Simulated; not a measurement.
**C₅H₈: a spread of methods and bases**

Aim: run C₅H₈ under a spread of inputs, and see what each costs and gives.

The runs use an electronic-structure code, Gaussian basis; the settings change from run to run.

**1. The relaxed structure**

An earlier PBE0-D4 in a triple-zeta def2 set relaxation fixed the geometry.

SMILES `C=C=C(C)C`, 13 atoms, charge 0, spin multiplicity 1.

Atoms are counted from 1 here; the program's logs count them from 0.

Bond lengths: C1–C2 1.301 Å, C1–H6 1.086 Å, C1–H7 1.086 Å, C2–C3 1.304 Å, C3–C4 1.501 Å, C3–C5 1.501 Å, C4–H8 1.095 Å, C4–H9 1.089 Å, C4–H10 1.095 Å, C5–H11 1.095 Å, C5–H12 1.095 Å, C5–H13 1.089 Å. Angles: C2–C1–H6 121.4°, C2–C1–H7 121.4°, H6–C1–H7 117.1°, C1–C2–C3 180.0°, C2–C3–C4 121.6°, C2–C3–C5 121.6°, C4–C3–C5 116.9°, C3–C4–H8 110.4°, C3–C4–H9 111.7°, C3–C4–H10 110.5°, H8–C4–H9 108.6°, H8–C4–H10 107.0°, H9–C4–H10 108.6°, C3–C5–H11 110.4°, C3–C5–H12 110.4°, C3–C5–H13 111.7°, H11–C5–H12 107.0°, H11–C5–H13 108.6° and more.

**2. PBE-QIDH/cc-pVDZ**

Options: charge +1, multiplicity 2, atoms shaken by 0.08 Å, the search for lower states set to light.

File in.yaml:

```yaml
crystal:
  periodic: [false, false, false]
  atoms:
    - {symbol: C, position_ang: [-1.853624, 0.805503, -1.380530]}
    - {symbol: C, position_ang: [-0.811083, 0.247027, -0.701299]}
    - {symbol: C, position_ang: [0.078589, -0.151012, 0.044016]}
    - {symbol: C, position_ang: [0.767265, 0.941447, 1.006719]}
    - {symbol: C, position_ang: [0.636717, -1.475115, 0.027312]}
    - {symbol: H, position_ang: [-2.845739, 0.562292, -1.115944]}
    - {symbol: H, position_ang: [-1.509710, 0.991766, -2.471792]}
    - {symbol: H, position_ang: [0.733179, 0.650297, 2.079131]}
    - {symbol: H, position_ang: [0.489940, 1.939141, 0.908540]}
    - {symbol: H, position_ang: [1.900136, 0.956841, 0.774309]}
    - {symbol: H, position_ang: [0.687239, -1.885834, 1.072696]}
    - {symbol: H, position_ang: [1.926471, -1.529484, -0.123270]}
    - {symbol: H, position_ang: [0.116383, -1.950628, -0.485547]}
basis:
  gaussian: {orbitals: cc-pVDZ}
total_charge: 1
magnetization: {spin_polarized: true, initial_magnetization: 1}
hamiltonian: {xc: {name: PBE-QIDH}}
scf: {lower_state_search: light}
```

Launch:

```
$ dft run in.yaml --threads 4 --pin off --events-out ev --progress --plain --max-ram 10444MiB
```

Output:

```text
Functional definition: PBE-QIDH
  name "PBE-QIDH"
  cite "Brémond, Sancho-García, Pérez-Jiménez & Adamo, J. Chem. Phys. 141, 031101 (2014) doi:10.1063/1.4890314"
  cite "Perdew, Burke & Ernzerhof, Phys. Rev. Lett. 77, 3865 (1996) doi:10.1103/PhysRevLett.77.3865"
  parameter a = 3^(-1/3)
  parameter c = 1/3
  exchange = (1 - a)*pbe_x + a*exact_x
  correlation = (1 - c)*pbe_c + c*(mp2_os + mp2_ss)
1002 factors; integrals over basis functions are off by at most 1.6e-3 eV
mean field evaluation 1: about -5280.5570 eV, gradient 3.1e1 eV
mean field evaluation 2: about -5280.7604 eV, gradient 3.1e1 eV
mean field evaluation 4: about -5286.1433 eV, gradient 5.0e0 eV
mean field evaluation 8: about -5286.3212 eV, gradient 5.3e-1 eV
mean field evaluation 16: about -5286.3274 eV, gradient 7.7e-2 eV
mean field evaluation 32: about -5286.5619 eV, gradient 2.0e0 eV
mean field -5286.60734439 eV, -194.2792365152 hartree, gradient 2.2e-6 eV, S^2 0.762170; 2 other end points of the search recorded, 0 dependent functions left out
5 core orbitals not correlated: weight in the atoms' cores, before any rotation towards them, 1.000 or more for the frozen orbitals, at most 0.000 for the correlated occupied ones
reference -5286.60735559 eV, -194.2792369266 hartree; 14, 13 occupied and 91, 92 virtual orbitals, 1002 factors
second order -19.58143257 eV of doubles, -0.00000000 eV of singles
Total energy: -5293.13449978 eV, -194.5191050513 hartree
```

Wall time 5.5 s (4 threads of Arm Neoverse V1, shared host).

⟨S²⟩ 0.762.

**3. PBE-QIDH/def2-TZVPP**

This run has a point charge of 1.00 e beside it, relativity set to none.

File in.yaml:

```yaml
crystal:
  periodic: [false, false, false]
  atoms:
    - {symbol: C, position_ang: [-1.819517, 0.662098, -1.412957]}
    - {symbol: C, position_ang: [-0.831801, 0.301686, -0.646300]}
    - {symbol: C, position_ang: [0.157772, -0.059605, 0.122214]}
    - {symbol: C, position_ang: [0.832641, 0.914093, 1.044201]}
    - {symbol: C, position_ang: [0.675331, -1.468762, 0.126507]}
    - {symbol: H, position_ang: [-2.850237, 0.600021, -1.075892]}
    - {symbol: H, position_ang: [-1.649065, 1.038076, -2.417668]}
    - {symbol: H, position_ang: [0.757408, 0.573193, 2.082103]}
    - {symbol: H, position_ang: [0.391776, 1.907776, 0.972860]}
    - {symbol: H, position_ang: [1.899318, 0.988313, 0.808010]}
    - {symbol: H, position_ang: [0.593850, -1.903188, 1.128380]}
    - {symbol: H, position_ang: [1.735905, -1.487606, -0.145415]}
    - {symbol: H, position_ang: [0.127216, -2.100993, -0.571144]}
basis:
  gaussian: {orbitals: def2-TZVPP, point_charges: [{charge: 1.00, position_ang: [6.886, 0.183, -0.815]}]}
hamiltonian: {xc: {name: PBE-QIDH}, pseudopotentials: {relativity: none}}
```

Launched as before.

Output, shortened:

```text
Functional definition: PBE-QIDH
  name "PBE-QIDH"
  cite "Brémond, Sancho-García, Pérez-Jiménez & Adamo, J. Chem. Phys. 141, 031101 (2014) doi:10.1063/1.4890314"
  cite "Perdew, Burke & Ernzerhof, Phys. Rev. Lett. 77, 3865 (1996) doi:10.1103/PhysRevLett.77.3865"
[...]
1562 factors; integrals over basis functions are off by at most 1.1e-3 eV
[...]
mean field -5300.03723198 eV, -194.7727757810 hartree, gradient 4.7e-6 eV, S^2 0.000000; 0 other end points of the search recorded, 0 dependent functions left out
5 core orbitals not correlated: weight in the atoms' cores, before any rotation towards them, 1.000 or more for the frozen orbitals, at most 0.000 for the correlated occupied ones
reference -5300.03724540 eV, -194.7727762742 hartree; 14, 14 occupied and 248, 248 virtual orbitals, 1562 factors
second order -25.36099945 eV of doubles, -0.00000000 eV of singles
Total energy: -5308.49091189 eV, -195.0834427874 hartree
```

It took 6 s on 4 threads of Arm Neoverse V1, shared host; peak memory 0.7 GiB.

**4. wPBEh/cc-pVTZ**

Options: multiplicity 3, high accuracy.

Changes to in.yaml since step 3:

```diff
@@ -17,3 +17,6 @@
 basis:
-  gaussian: {orbitals: def2-TZVPP, point_charges: [{charge: 1.00, position_ang: [6.886, 0.183, -0.815]}]}
-hamiltonian: {xc: {name: PBE-QIDH}, pseudopotentials: {relativity: none}}
+  gaussian: {orbitals: cc-pVTZ}
+magnetization: {spin_polarized: true, initial_magnetization: 2}
+hamiltonian: {xc: {name: wPBEh}}
+accuracy: high
+output: {forces: true}
```

Same command.

Output, shortened:

```text
Functional definition: wPBEh
  name "wPBEh"
  cite "Heyd, Scuseria & Ernzerhof, J. Chem. Phys. 118, 8207 (2003) doi:10.1063/1.1564060"
  cite "Krukau, Vydrov, Izmaylov & Scuseria, J. Chem. Phys. 125, 224106 (2006) doi:10.1063/1.2404663"
  cite "Heyd & Scuseria, J. Chem. Phys. 120, 7274 (2004) doi:10.1063/1.1668634"
  cite "Ernzerhof & Perdew, J. Chem. Phys. 109, 3313 (1998) doi:10.1063/1.476928"
  cite "Perdew, Burke & Ernzerhof, Phys. Rev. Lett. 77, 3865 (1996) doi:10.1103/PhysRevLett.77.3865"
  parent pbe
[...]
4726 factors; integrals over basis functions are off by at most 1.7e-8 eV
119 factors; integrals over basis functions are off by at most 1.4e-9 eV
[...]
mean field -5305.23248050 eV, -194.9636976425 hartree, gradient 1.9e-8 eV, S^2 2.016048; 2 other end points of the search recorded, 0 dependent functions left out
[...]
Atom 3 at     0.832641     0.914093     1.044201 Å, force    -0.424713    -0.353015    -0.497889 eV/Å
Atom 4 at     0.675331    -1.468762     0.126507 Å, force    -0.361279     0.640069    -0.112386 eV/Å
Atom 5 at    -2.850237     0.600021    -1.075892 Å, force    -0.620140     0.079491    -0.106802 eV/Å
Atom 6 at    -1.649065     1.038076    -2.417668 Å, force    -0.223074     0.227919    -0.547055 eV/Å
Atom 7 at     0.757408     0.573193     2.082103 Å, force     0.069403     0.021981     0.183732 eV/Å
Atom 8 at     0.391776     1.907776     0.972860 Å, force     0.027675    -0.001415     0.024324 eV/Å
Atom 9 at     1.899318     0.988313     0.808010 Å, force     0.177114     0.060970     0.064274 eV/Å
Atom 10 at     0.593850    -1.903188     1.128380 Å, force     0.058455    -0.147621     0.118943 eV/Å
Atom 11 at     1.735905    -1.487606    -0.145415 Å, force     0.165133    -0.107409    -0.000934 eV/Å
Atom 12 at     0.127216    -2.100993    -0.571144 Å, force     0.026699    -0.018374     0.017860 eV/Å
Dipole moment:     0.167440    -0.061140     0.130063 e Å
```

It took 39 s on 4 threads of Arm Neoverse V1, shared host; peak memory 2.3 GiB.

Largest force 10.824 eV/Å, dipole 1.06 D, ⟨S²⟩ 2.016.

**5. MP2/def2-TZVPD**

This run has charge -1, multiplicity 2, coordinates scaled by 1.25.

File in.yaml:

```yaml
crystal:
  periodic: [false, false, false]
  atoms:
    - {symbol: C, position_ang: [-2.274396, 0.827622, -1.766196]}
    - {symbol: C, position_ang: [-1.039752, 0.377107, -0.807875]}
    - {symbol: C, position_ang: [0.197215, -0.074507, 0.152768]}
    - {symbol: C, position_ang: [1.040801, 1.142616, 1.305251]}
    - {symbol: C, position_ang: [0.844164, -1.835953, 0.158134]}
    - {symbol: H, position_ang: [-3.562796, 0.750026, -1.344865]}
    - {symbol: H, position_ang: [-2.061331, 1.297595, -3.022085]}
    - {symbol: H, position_ang: [0.946760, 0.716492, 2.602629]}
    - {symbol: H, position_ang: [0.489720, 2.384720, 1.216075]}
    - {symbol: H, position_ang: [2.374148, 1.235391, 1.010012]}
    - {symbol: H, position_ang: [0.742312, -2.378985, 1.410475]}
    - {symbol: H, position_ang: [2.169881, -1.859508, -0.181769]}
    - {symbol: H, position_ang: [0.159020, -2.626241, -0.713930]}
basis:
  gaussian: {orbitals: def2-TZVPD}
total_charge: -1
magnetization: {spin_polarized: true, initial_magnetization: 1}
hamiltonian: {xc: {name: HF}}
correlation: {method: mp2}
```

Same command.

Output, shortened:

```text
Functional definition: HF
  name "HF"
  cite "Fock, Z. Phys. 61, 126 (1930) doi:10.1007/BF01340294"
  parent pbe
[...]
1795 factors; integrals over basis functions are off by at most 9.2e-4 eV
[...]
a density is far from that of the atoms, so the factors are made again for it
1837 factors; integrals over basis functions are off by at most 9.1e-4 eV
[...]
mean field -5264.52083442 eV, -193.4675722446 hartree, gradient 2.8e-6 eV, S^2 2.339248; 15 other end points of the search recorded, 0 dependent functions left out
5 core orbitals not correlated: weight in the atoms' cores, before any rotation towards them, 1.000 or more for the frozen orbitals, at most 0.000 for the correlated occupied ones
reference -5264.52083442 eV, -193.4675722446 hartree; 15, 14 occupied and 237, 238 virtual orbitals, 1837 factors
second order -21.50361956 eV of doubles, -0.00000000 eV of singles
Total energy: -5286.02445398 eV, -194.2578156877 hartree
```

Run time: 2.3 min. Hardware: 4 threads of Arm Neoverse V1, shared host; peak memory 0.96 GiB.

⟨S²⟩ 2.339. The spin excess of 1.59 shows a contaminated determinant.

**6. revPBE/pcseg-2**

Set apart from the defaults: a grid of angular degree 47, the search for lower states set to full.

File in.yaml:

```yaml
crystal:
  periodic: [false, false, false]
  atoms:
    - {symbol: C, position_ang: [-1.819517, 0.662098, -1.412957]}
    - {symbol: C, position_ang: [-0.831801, 0.301686, -0.646300]}
    - {symbol: C, position_ang: [0.157772, -0.059605, 0.122214]}
    - {symbol: C, position_ang: [0.832641, 0.914093, 1.044201]}
    - {symbol: C, position_ang: [0.675331, -1.468762, 0.126507]}
    - {symbol: H, position_ang: [-2.850237, 0.600021, -1.075892]}
    - {symbol: H, position_ang: [-1.649065, 1.038076, -2.417668]}
    - {symbol: H, position_ang: [0.757408, 0.573193, 2.082103]}
    - {symbol: H, position_ang: [0.391776, 1.907776, 0.972860]}
    - {symbol: H, position_ang: [1.899318, 0.988313, 0.808010]}
    - {symbol: H, position_ang: [0.593850, -1.903188, 1.128380]}
    - {symbol: H, position_ang: [1.735905, -1.487606, -0.145415]}
    - {symbol: H, position_ang: [0.127216, -2.100993, -0.571144]}
basis:
  gaussian: {orbitals: pcseg-2, final_grid: {core_spheres: 20, valence_spheres: 16, degree: 47}}
hamiltonian: {xc: {name: revPBE}}
scf: {lower_state_search: full}
output: {forces: true}
```

The command is unchanged.

Output, shortened:

```text
Functional definition: revPBE
  name "revPBE"
  cite "Zhang & Yang, Phys. Rev. Lett. 80, 890 (1998) doi:10.1103/PhysRevLett.80.890"
  cite "Perdew, Burke & Ernzerhof, Phys. Rev. Lett. 77, 3865 (1996) doi:10.1103/PhysRevLett.77.3865"
[...]
1216 factors; their error is unknown
[...]
mean field -5314.57378525 eV, -195.3069842603 hartree, gradient 1.4e-5 eV, S^2 0.000000; 0 other end points of the search recorded, 0 dependent functions left out
[...]
reference -5314.57385792 eV, -195.3069869309 hartree; 19, 19 occupied and 243, 243 virtual orbitals, 1216 factors
Total energy: -5314.57385792 eV, -195.3069869309 hartree
Atom 0 at    -1.819517     0.662098    -1.412957 Å, force    -0.373095     0.136420    -0.290083 eV/Å
Atom 1 at    -0.831801     0.301686    -0.646300 Å, force    -0.051589     0.018680    -0.039806 eV/Å
[...]
Atom 3 at     0.832641     0.914093     1.044201 Å, force     0.083574     0.142982     0.122414 eV/Å
Atom 4 at     0.675331    -1.468762     0.126507 Å, force     0.062118    -0.196127    -0.009078 eV/Å
Atom 5 at    -2.850237     0.600021    -1.075892 Å, force    -0.267050     0.001386     0.043085 eV/Å
Atom 6 at    -1.649065     1.038076    -2.417668 Å, force    -0.002615     0.096940    -0.252271 eV/Å
Atom 7 at     0.757408     0.573193     2.082103 Å, force     0.000204    -0.052697     0.244900 eV/Å
Atom 8 at     0.391776     1.907776     0.972860 Å, force    -0.072225     0.225763     0.008807 eV/Å
Atom 9 at     1.899318     0.988313     0.808010 Å, force     0.246047     0.036581    -0.029795 eV/Å
Atom 10 at     0.593850    -1.903188     1.128380 Å, force    -0.004835    -0.124677     0.217085 eV/Å
Atom 11 at     1.735905    -1.487606    -0.145415 Å, force     0.241096    -0.035469    -0.057446 eV/Å
Atom 12 at     0.127216    -2.100993    -0.571144 Å, force    -0.097783    -0.163553    -0.141066 eV/Å
Dipole moment:     0.100898    -0.036879     0.078470 e Å
```

Run time: 4.3 s. Hardware: 4 threads of Arm Neoverse V1, shared host.

Largest force 0.492 eV/Å, dipole 0.64 D.

**7. r2SCAN/6-31G**

This run has atoms shaken by 0.03 Å.

File in.yaml:

```yaml
crystal:
  periodic: [false, false, false]
  atoms:
    - {symbol: C, position_ang: [-1.832844, 0.636159, -1.471995]}
    - {symbol: C, position_ang: [-0.802038, 0.334430, -0.654465]}
    - {symbol: C, position_ang: [0.120548, -0.047252, 0.096199]}
    - {symbol: C, position_ang: [0.796321, 0.949583, 1.083915]}
    - {symbol: C, position_ang: [0.699290, -1.495546, 0.109391]}
    - {symbol: H, position_ang: [-2.844626, 0.604694, -0.990604]}
    - {symbol: H, position_ang: [-1.635117, 1.058617, -2.437282]}
    - {symbol: H, position_ang: [0.773402, 0.543855, 2.073906]}
    - {symbol: H, position_ang: [0.362237, 1.898945, 0.989094]}
    - {symbol: H, position_ang: [1.830595, 0.976583, 0.821953]}
    - {symbol: H, position_ang: [0.564343, -1.881263, 1.073774]}
    - {symbol: H, position_ang: [1.763452, -1.461275, -0.172261]}
    - {symbol: H, position_ang: [0.132623, -2.105026, -0.563857]}
basis:
  gaussian: {orbitals: 6-31G}
hamiltonian: {xc: {name: r2SCAN}}
output: {forces: true}
```

Launched as before.

Output, shortened:

```text
Functional definition: r2SCAN
  name "r2SCAN"
  cite "Furness, Kaplan, Ning, Perdew & Sun, J. Phys. Chem. Lett. 11, 8208 (2020) doi:10.1021/acs.jpclett.0c02405"
  cite "Furness, Kaplan, Ning, Perdew & Sun, J. Phys. Chem. Lett. 11, 9248 (2020) doi:10.1021/acs.jpclett.0c03077"
  parent r2scan
[...]
891 factors; integrals over basis functions are off by at most 2.5e-4 eV
[...]
mean field -5308.83083335 eV, -195.0959346709 hartree, gradient 2.4e-5 eV, S^2 0.000000; 0 other end points of the search recorded, 0 dependent functions left out
[...]
reference -5308.83084079 eV, -195.0959349442 hartree; 19, 19 occupied and 42, 42 virtual orbitals, 891 factors
Total energy: -5308.83084079 eV, -195.0959349442 hartree
Atom 0 at    -1.832844     0.636159    -1.471995 Å, force     0.848374    -0.296106     2.739190 eV/Å
[...]
Atom 3 at     0.796321     0.949583     1.083915 Å, force    -0.085187    -2.298215    -1.272874 eV/Å
Atom 4 at     0.699290    -1.495546     0.109391 Å, force    -0.142106     2.192436    -1.109701 eV/Å
Atom 5 at    -2.844626     0.604694    -0.990604 Å, force     0.671097     0.027141    -1.037926 eV/Å
Atom 6 at    -1.635117     1.058617    -2.437282 Å, force    -0.352114     0.159236    -0.549826 eV/Å
Atom 7 at     0.773402     0.543855     2.073906 Å, force    -0.381000    -0.102454     0.992976 eV/Å
Atom 8 at     0.362237     1.898945     0.989094 Å, force    -0.655698     1.509415     0.160682 eV/Å
Atom 9 at     1.830595     0.976583     0.821953 Å, force     1.154386     0.347346    -0.310852 eV/Å
Atom 10 at     0.564343    -1.881263     1.073774 Å, force     0.121364    -0.765146     1.796008 eV/Å
Atom 11 at     1.763452    -1.461275    -0.172261 Å, force    -0.191690    -0.175864     0.115018 eV/Å
Atom 12 at     0.132623    -2.105026    -0.563857 Å, force    -0.212648    -0.504532    -0.706919 eV/Å
Dipole moment:     0.136360    -0.034602     0.119304 e Å
```

It took 1.6 s on 4 threads of Arm Neoverse V1, shared host.

Largest force 6.840 eV/Å, dipole 0.89 D.

**8. RPBE/pcseg-2**

Set apart from the defaults: charge -1, multiplicity 2, atoms shaken by 0.03 Å, D3(BJ) with three-body dispersion.

File in.yaml:

```yaml
crystal:
  periodic: [false, false, false]
  atoms:
    - {symbol: C, position_ang: [-1.827878, 0.643461, -1.410089]}
    - {symbol: C, position_ang: [-0.792122, 0.260830, -0.648128]}
    - {symbol: C, position_ang: [0.192351, -0.071499, 0.134595]}
    - {symbol: C, position_ang: [0.859258, 0.893452, 1.009696]}
    - {symbol: C, position_ang: [0.637328, -1.544466, 0.093554]}
    - {symbol: H, position_ang: [-2.829783, 0.602938, -1.087435]}
    - {symbol: H, position_ang: [-1.611978, 1.005413, -2.383659]}
    - {symbol: H, position_ang: [0.725002, 0.572799, 2.071723]}
    - {symbol: H, position_ang: [0.380522, 1.914034, 0.974704]}
    - {symbol: H, position_ang: [1.876531, 1.033682, 0.835168]}
    - {symbol: H, position_ang: [0.612360, -1.875009, 1.082105]}
    - {symbol: H, position_ang: [1.747289, -1.455915, -0.175927]}
    - {symbol: H, position_ang: [0.092097, -2.142597, -0.579336]}
basis:
  gaussian: {orbitals: pcseg-2}
total_charge: -1
magnetization: {spin_polarized: true, initial_magnetization: 1}
hamiltonian: {xc: {name: RPBE}, dispersion: d3bjatm}
output: {forces: true}
```

Launched as before.

Output, shortened:

```text
Functional definition: RPBE
  name "RPBE"
  cite "Hammer, Hansen & Nørskov, Phys. Rev. B 59, 7413 (1999) doi:10.1103/PhysRevB.59.7413"
  cite "Perdew, Burke & Ernzerhof, Phys. Rev. Lett. 77, 3865 (1996) doi:10.1103/PhysRevLett.77.3865"
[...]
1216 factors; their error is unknown
[...]
a density is far from that of the atoms, so the factors are made again for it
1584 factors; integrals over basis functions are off by at most 1.0e-3 eV
mean field -5314.55743128 eV, -195.3063832631 hartree, gradient 7.1e-6 eV, S^2 0.750287; 0 other end points of the search recorded, 0 dependent functions left out
[...]
reference -5314.55748856 eV, -195.3063853682 hartree; 20, 19 occupied and 242, 243 virtual orbitals, 1584 factors
Total energy: -5315.75222746 eV, -195.3502912128 hartree
Atom 0 at    -1.827878     0.643461    -1.410089 Å, force     2.294241    -0.504997     1.085341 eV/Å
[...]
Atom 3 at     0.859258     0.893452     1.009696 Å, force    -1.997910     1.143176     1.900633 eV/Å
Atom 4 at     0.637328    -1.544466     0.093554 Å, force     2.425964     2.893501    -0.508202 eV/Å
Atom 5 at    -2.829783     0.602938    -1.087435 Å, force    -1.377145    -0.050407     0.518605 eV/Å
Atom 6 at    -1.611978     1.005413    -2.383659 Å, force     0.030467     0.431323    -1.219694 eV/Å
Atom 7 at     0.725002     0.572799     2.071723 Å, force     0.278988    -0.033145    -0.197134 eV/Å
Atom 8 at     0.380522     1.914034     0.974704 Å, force     0.119739    -0.508692    -0.235106 eV/Å
Atom 9 at     1.876531     1.033682     0.835168 Å, force     2.197432    -0.007201    -0.428242 eV/Å
Atom 10 at     0.612360    -1.875009     1.082105 Å, force    -0.136249    -1.142057     2.077330 eV/Å
Atom 11 at     1.747289    -1.455915    -0.175927 Å, force    -0.743185    -0.576623    -0.005502 eV/Å
Atom 12 at     0.092097    -2.142597    -0.579336 Å, force    -0.829724    -0.851214    -1.030431 eV/Å
Dipole moment:    -0.390797     0.151361    -0.265925 e Å
```

It took 22 s on 4 threads of Arm Neoverse V1, shared host; peak memory 0.89 GiB.

Largest force 3.810 eV/Å, ⟨S²⟩ 0.750.

(Continued in part 2 of 2.)
